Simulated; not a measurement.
# CH₃Si (quartet): correlated methods under varied settings

Aim: run CH₃Si (quartet) at one geometry under a spread of methods and options, and see what each costs and gives.

Computed with an electronic-structure code, Gaussian basis. Level: the settings change from run to run.

17 further runs of the same task are left out: 6 that didn't finish, 11 set aside as unsound or not needed.

**1. The geometry**

The geometry is a PBE0/def2-TZVP stationary point (not a proven minimum) of the parent state, kept for this charge and spin.

5 atoms, charge 0, spin multiplicity 4.

Atoms are counted from 1 here; the program's logs count them from 0.

Bond lengths: Si1–C2 1.890 Å, Si1–H3 1.488 Å, Si1–H4 1.488 Å, Si1–H5 1.492 Å. Angles: C2–Si1–H3 112.5°, C2–Si1–H4 112.5°, C2–Si1–H5 101.7°, H3–Si1–H4 109.7°, H3–Si1–H5 110.2°, H4–Si1–H5 110.2°.

**2. MP2 on UHF/cc-pVDZ**

in.yaml reads:

```yaml
crystal:
  periodic: [false, false, false]
  atoms:
    - {symbol: Si, position_ang: [-0.002716, 0.000000, 0.492711]}
    - {symbol: C, position_ang: [0.023717, -0.000001, -1.396758]}
    - {symbol: H, position_ang: [0.630455, -1.216386, 1.069825]}
    - {symbol: H, position_ang: [0.630650, 1.216284, 1.069826]}
    - {symbol: H, position_ang: [-1.468051, 0.000117, 0.775218]}
basis:
  gaussian: {orbitals: cc-pVDZ}
magnetization: {spin_polarized: true, initial_magnetization: 3}
correlation: {method: mp2, electrons: outside_noble_gas}
scf: {lower_state_search: full}
output: {forces: true}
```

Started as:

```sh
> dft run in.yaml --threads 1 --pin off --events-out ev --progress --plain --max-ram 2393MiB
```

Log:

```text
Functional definition: HF
  name "HF"
  cite "Fock, Z. Phys. 61, 126 (1930) doi:10.1007/BF01340294"
  parent pbe
  exchange = exact_x
  correlation = 0
444 factors; integrals over basis functions are off by at most 1.1e-3 eV
mean field evaluation 1: about -8934.4685 eV, gradient 9.7e0 eV
mean field evaluation 2: about -8934.4713 eV, gradient 9.7e0 eV
mean field evaluation 4: about -8936.1193 eV, gradient 1.8e0 eV
mean field evaluation 8: about -8936.2346 eV, gradient 4.5e-3 eV
mean field evaluation 16: about -8935.7662 eV, gradient 4.5e0 eV
mean field evaluation 32: about -8919.5697 eV, gradient 3.6e0 eV
mean field -8936.23456807 eV, -328.4005631792 hartree, gradient 2.4e-6 eV, S^2 3.755908; 2 other end points of the search recorded, 0 dependent functions left out
6 core orbitals not correlated: weight in the atoms' cores, before any rotation towards them, 1.000 or more for the frozen orbitals, at most 0.000 for the correlated occupied ones
reference -8936.23456807 eV, -328.4005631792 hartree; 7, 4 occupied and 34, 37 virtual orbitals, 444 factors
second order -4.32620463 eV of doubles, -0.00000000 eV of singles
the calculation of the forces begins
Total energy: -8940.56077270 eV, -328.5595482672 hartree
Atom 0 at    -0.002716     0.000000     0.492711 Å, force    -0.550700     0.000044    -0.256459 eV/Å
Atom 1 at     0.023717    -0.000001    -1.396758 Å, force     0.330601    -0.000027     0.286164 eV/Å
Atom 2 at     0.630455    -1.216386     1.069825 Å, force     0.043710     0.020647    -0.140050 eV/Å
Atom 3 at     0.630650     1.216284     1.069826 Å, force     0.043707    -0.020654    -0.140050 eV/Å
Atom 4 at    -1.468051     0.000117     0.775218 Å, force     0.132682    -0.000011     0.250395 eV/Å
Dipole moment:     0.031668    -0.000003     0.195451 e Å
```

It took 0.78 s on 1 thread of Arm Neoverse V1, shared host.

From the report: ⟨S²⟩ of the determinant 3.756 (pure quartet: 3.75).

**3. CASSCF(3,4)/cc-pVDZ**

in.yaml: that of step 2 with these lines changed.

```diff
@@ -10,5 +10,5 @@
   gaussian: {orbitals: cc-pVDZ}
-magnetization: {spin_polarized: true, initial_magnetization: 3}
-correlation: {method: mp2, electrons: outside_noble_gas}
-scf: {lower_state_search: full}
+magnetization: {spin_polarized: false, initial_magnetization: 3}
+correlation: {active_space: {window: {electrons: 3, orbitals: 4}}}
+scf: {lower_state_search: light}
 output: {forces: true}
```

The command is unchanged.

Log, shortened:

```text
Functional definition: HF
  name "HF"
  cite "Fock, Z. Phys. 61, 126 (1930) doi:10.1007/BF01340294"
  parent pbe
[...]
444 factors; integrals over basis functions are off by at most 1.1e-3 eV
[...]
mean field -8936.17868685 eV, -328.3985095823 hartree, gradient 1.8e-6 eV, S^2 3.750000; 0 other end points of the search recorded, 0 dependent functions left out
reference -8936.17868685 eV, -328.3985095823 hartree; 13, 10 occupied and 34, 37 virtual orbitals, 444 factors
state -8936.17868685 eV, -328.3985095823 hartree
[...]
Total energy: -8936.17868685 eV, -328.3985095823 hartree
Atom 0 at    -0.002716     0.000000     0.492711 Å, force    -0.609685     0.000049    -0.365672 eV/Å
Atom 1 at     0.023717    -0.000001    -1.396758 Å, force     0.369323    -0.000030     0.415418 eV/Å
Atom 2 at     0.630455    -1.216386     1.069825 Å, force     0.026007     0.071253    -0.166414 eV/Å
Atom 3 at     0.630650     1.216284     1.069826 Å, force     0.025996    -0.071257    -0.166414 eV/Å
Atom 4 at    -1.468051     0.000117     0.775218 Å, force     0.188359    -0.000015     0.283082 eV/Å
Dipole moment:     0.037933    -0.000003     0.159292 e Å
```

Run time: 0.63 s. Hardware: 1 thread of Arm Neoverse V1, shared host.

From the report: 4 determinants; active occupations 1.00, 1.00, 1.00, 0.00. With so small a space the active step adds no correlation: the energy is the mean field's.

**4. MRCISD+Q(relaxed)(5,5)/STO-3G**

in.yaml: that of step 3 with these lines changed.

```diff
@@ -9,6 +9,5 @@
 basis:
-  gaussian: {orbitals: cc-pVDZ}
+  gaussian: {orbitals: STO-3G, fitting: {mean_field: def2-universal-jkfit}}
 magnetization: {spin_polarized: false, initial_magnetization: 3}
-correlation: {active_space: {window: {electrons: 3, orbitals: 4}}}
-scf: {lower_state_search: light}
-output: {forces: true}
+correlation: {method: fic_mrcisd_q_relaxed, electrons: outside_noble_gas, active_space: {window: {electrons: 5, orbitals: 5}}}
+accuracy: high
```

Launched as before.

Log, shortened:

```text
Functional definition: HF
  name "HF"
  cite "Fock, Z. Phys. 61, 126 (1930) doi:10.1007/BF01340294"
  parent pbe
[...]
257 factors; integrals over basis functions are off by at most 7.5e-3 eV
[...]
mean field -8832.54549134 eV, -324.5900598922 hartree, gradient 1.8e-8 eV, S^2 3.750000; 0 other end points of the search recorded, 0 dependent functions left out
reference -8832.54549134 eV, -324.5900598922 hartree; 13, 10 occupied and 4, 7 virtual orbitals, 257 factors
state -8832.99601075 eV, -324.6066161755 hartree
contracted CI cycle   1: correlation 0.00000000 eV, 0.0000000000 hartree, residual 7.61e0 eV
contracted CI cycle   2: correlation -1.51525305 eV, -0.0556845225 hartree, residual 1.45e0 eV
contracted CI cycle   3: correlation -1.56593170 eV, -0.0575469285 hartree, residual 2.47e-1 eV
contracted CI cycle   4: correlation -1.56764065 eV, -0.0576097314 hartree, residual 7.49e-2 eV
[...]
contracted CI cycle   7: correlation -1.56761442 eV, -0.0576087675 hartree, residual 5.81e-3 eV
contracted CI cycle   8: correlation -1.56761555 eV, -0.0576088090 hartree, residual 2.00e-3 eV
contracted CI cycle   9: correlation -1.56761567 eV, -0.0576088134 hartree, residual 6.50e-4 eV
contracted CI cycle  10: correlation -1.56761569 eV, -0.0576088139 hartree, residual 2.26e-4 eV
contracted CI cycle  11: correlation -1.56761569 eV, -0.0576088140 hartree, residual 6.91e-5 eV
contracted CI cycle  12: correlation -1.56761569 eV, -0.0576088140 hartree, residual 1.83e-5 eV
contracted CI cycle  13: correlation -1.56761569 eV, -0.0576088140 hartree, residual 5.25e-6 eV
state -8832.99284680 eV, -324.6064999024 hartree; corrected -8834.63465584 eV, -324.6668352716 hartree
state -8832.99118380 eV, -324.6064387882 hartree; corrected -8834.63472448 eV, -324.6668377943 hartree
WARN: the results are in doubt because another end's mean lies 0.005 eV lower, and its corrected mean 0.001 eV higher
Total energy: -8834.63472448 eV, -324.6668377943 hartree
In doubt: another end's mean lies 0.005 eV lower, and its corrected mean 0.001 eV higher
```

It took 1.1 s on 1 thread of Arm Neoverse V1, shared host.

From the report: 25 determinants; active occupations 1.97, 1.00, 1.00, 1.00, 0.03. Mind the lines of doubt at the end of the log.

**5. CCSDT(Q)/B on UHF/6-31G**

in.yaml reads:

```yaml
crystal:
  periodic: [false, false, false]
  atoms:
    - {symbol: Si, position_ang: [-0.002716, 0.000000, 0.492711]}
    - {symbol: C, position_ang: [0.023717, -0.000001, -1.396758]}
    - {symbol: H, position_ang: [0.630455, -1.216386, 1.069825]}
    - {symbol: H, position_ang: [0.630650, 1.216284, 1.069826]}
    - {symbol: H, position_ang: [-1.468051, 0.000117, 0.775218]}
basis:
  gaussian: {orbitals: 6-31G}
magnetization: {spin_polarized: true, initial_magnetization: 3}
correlation: {method: ccsdt_q_b, electrons: outside_noble_gas}
```

Launched as before.

Log, shortened:

```text
Functional definition: HF
  name "HF"
  cite "Fock, Z. Phys. 61, 126 (1930) doi:10.1007/BF01340294"
  parent pbe
[...]
642 factors; integrals over basis functions are off by at most 7.4e-8 eV
[...]
mean field -8934.12003228 eV, -328.3228554224 hartree, gradient 6.0e-6 eV, S^2 3.757386; 0 other end points of the search recorded, 0 dependent functions left out
6 core orbitals not correlated: weight in the atoms' cores, before any rotation towards them, 1.000 or more for the frozen orbitals, at most 0.000 for the correlated occupied ones
reference -8934.12003228 eV, -328.3228554224 hartree; 7, 4 occupied and 15, 18 virtual orbitals, 642 factors
second order -2.23847997 eV of doubles, -0.00000000 eV of singles
cycle   1  -2.74874111 eV  change   -5.1e-1 eV  update   6.2e-2
[...]
cycle  15  -3.06804376 eV  change    6.3e-7 eV  update   3.3e-7
perturbative correction -0.00219856 eV, -0.0000807957 hartree
Total energy: -8937.19027461 eV, -328.4356847467 hartree
```

Wall time 4.6 s (1 thread of Arm Neoverse V1, shared host).

From the report: ⟨S²⟩ of the determinant 3.757 (pure quartet: 3.75); correlation -3.0702 eV; T1 0.013; largest double amplitude 0.04.

**6. CCSDT(Q) on ROHF/6-31G**

in.yaml: that of step 5 with these lines changed.

```diff
@@ -9,4 +9,4 @@
 basis:
-  gaussian: {orbitals: 6-31G}
-magnetization: {spin_polarized: true, initial_magnetization: 3}
-correlation: {method: ccsdt_q_b, electrons: outside_noble_gas}
+  gaussian: {orbitals: 6-31G, fitting: {mean_field: def2-universal-jkfit}}
+magnetization: {spin_polarized: false, initial_magnetization: 3}
+correlation: {method: ccsdt_q, electrons: outside_noble_gas}
```

Same command.

Log, shortened:

```text
Functional definition: HF
  name "HF"
  cite "Fock, Z. Phys. 61, 126 (1930) doi:10.1007/BF01340294"
  parent pbe
[...]
257 factors; integrals over basis functions are off by at most 8.1e-2 eV
[...]
mean field -8934.06546590 eV, -328.3208501449 hartree, gradient 2.2e-6 eV, S^2 3.750000; 0 other end points of the search recorded, 0 dependent functions left out
[...]
6 core orbitals not correlated: weight in the atoms' cores, before any rotation towards them, 1.000 or more for the frozen orbitals, at most 0.000 for the correlated occupied ones
reference -8934.06546590 eV, -328.3208501449 hartree; 7, 4 occupied and 15, 18 virtual orbitals, 257 factors
second order -2.23900167 eV of doubles, -0.03089837 eV of singles
cycle   1  -2.79407801 eV  change   -5.2e-1 eV  update   6.3e-2
[...]
cycle  15  -3.12136589 eV  change    5.7e-7 eV  update   3.4e-7
perturbative correction -0.00220386 eV, -0.0000809903 hartree
Total energy: -8937.18903565 eV, -328.4356392158 hartree
```

It took 4.5 s on 1 thread of Arm Neoverse V1, shared host.

From the report: correlation -3.1236 eV; T1 0.017; largest double amplitude 0.04.

**7. CCSD(T)/6-31++G****

in.yaml: that of step 6 with these lines changed.

```diff
@@ -9,4 +9,6 @@
 basis:
-  gaussian: {orbitals: 6-31G, fitting: {mean_field: def2-universal-jkfit}}
+  gaussian: {orbitals: "6-31++G**", point_charges: [{charge: 1.00, position_ang: [4.404, 0.924, 0.597]}]}
 magnetization: {spin_polarized: false, initial_magnetization: 3}
-correlation: {method: ccsdt_q, electrons: outside_noble_gas}
+hamiltonian: {xc: {name: r2SCAN}}
+correlation: {method: ccsd_t, electrons: outside_noble_gas}
+scf: {lower_state_search: light}
```

The command is unchanged.

Log, shortened:

```text
Functional definition: r2SCAN
  name "r2SCAN"
  cite "Furness, Kaplan, Ning, Perdew & Sun, J. Phys. Chem. Lett. 11, 8208 (2020) doi:10.1021/acs.jpclett.0c02405"
  cite "Furness, Kaplan, Ning, Perdew & Sun, J. Phys. Chem. Lett. 11, 9248 (2020) doi:10.1021/acs.jpclett.0c03077"
  parent r2scan
[...]
527 factors; integrals over basis functions are off by at most 1.7e-3 eV
[...]
mean field -8955.79764604 eV, -329.1194930342 hartree, gradient 6.7e-6 eV, S^2 3.750000; 0 other end points of the search recorded, 0 dependent functions left out
6 core orbitals not correlated: weight in the atoms' cores, before any rotation towards them, 1.000 or more for the frozen orbitals, at most 0.000 for the correlated occupied ones
reference -8935.45593324 eV, -328.3719488771 hartree; 7, 4 occupied and 47, 50 virtual orbitals, 527 factors
second order -4.47941415 eV of doubles, -0.25932380 eV of singles
cycle   1  -5.29505964 eV  change   -5.6e-1 eV  update   5.4e-2
[...]
cycle  10  -5.51373761 eV  change    5.4e-6 eV  update   7.6e-6
perturbative correction -0.13334126 eV, -0.0049002009 hartree
Total energy: -8941.10301211 eV, -328.5794751977 hartree
```

Run time: 4.8 s. Hardware: 1 thread of Arm Neoverse V1, shared host.

From the report: correlation -5.6471 eV; T1 0.020; largest double amplitude 0.02. The orbitals are Kohn-Sham ones, so correlation energy and T1 don't compare with those on Hartree-Fock orbitals.

**8. All runs side by side**

Where basis and cores are those of an earlier UCCSDT(Q)/cc-pVDZ run (-8941.7951 eV), and the state is the same kind, the miss against it is given. † marks a result that the program doubts.

| level | correlated | functions | energy (eV) | from UCCSDT(Q) (meV) | time |
| --- | --- | --- | --- | --- | --- |
| MP2 on UHF/cc-pVDZ | outside noble gas | 47 | -8940.5608 | 1234.4 | 0.78 s |
| CASSCF(3,4)/cc-pVDZ |  | 47 | -8936.1787 | 5616.4 | 0.63 s |
| MRCISD+Q(relaxed)(5,5)/STO-3G † | outside noble gas | 17 | -8834.6347 |  | 1.1 s |
| CCSDT(Q)/B on UHF/6-31G | outside noble gas | 28 | -8937.1903 |  | 4.6 s |
| CCSDT(Q) on ROHF/6-31G | outside noble gas | 28 | -8937.1890 |  | 4.5 s |
| CCSD(T)/6-31++G** (beside a point charge, on r2SCAN orbitals) | outside noble gas | 60 | -8941.1030 |  | 4.8 s |

**9. Summary of results**

```
quantity                                                                 value
    runs                                                                     6
quickest                                           CASSCF(3,4)/cc-pVDZ, 0.63 s
 slowest  CCSD(T)/6-31++G** (beside a point charge, on r2SCAN orbitals), 4.8 s
```

What this shows: Total energies in different bases, with other cores or another treatment of relativity can't be set against each other. CCSD(T)/6-31++G** (beside a point charge, on r2SCAN orbitals) took 8 times as long as CASSCF(3,4)/cc-pVDZ; the jobs differ in more than the method. Hartree-Fock, CASSCF and CASCI lack dynamic correlation by design.
